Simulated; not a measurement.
According to plane-wave PAW PBE, Cr in the bcc (W type) structure (Im-3m) relaxes to a = 2.866 Å.

Electronic character: metallic (no gap). The magnetic state found is antiferromagnetic.

Measured, for comparison: a (Å) 2.877 [static lattice; 0 K; as given in H. Levämäki, M. P. J. Punkkinen, K. Kokko et al., Physical Review B (2014), arXiv:1402.3671] against 2.866. The calculation is for a static lattice.

The PBE relaxation kept the symmetry of its start, as lowered by the spin order. Spin order of the final state: antiferromagnetic, chosen from 3 collinear starts compared on coarse meshes (ties went to the first, and starts can fall back to one state), not a proven ground state. Textbook magnetic order: a spin-density-wave antiferromagnet.

Potentials: the earlier of the program's two PAW sets.
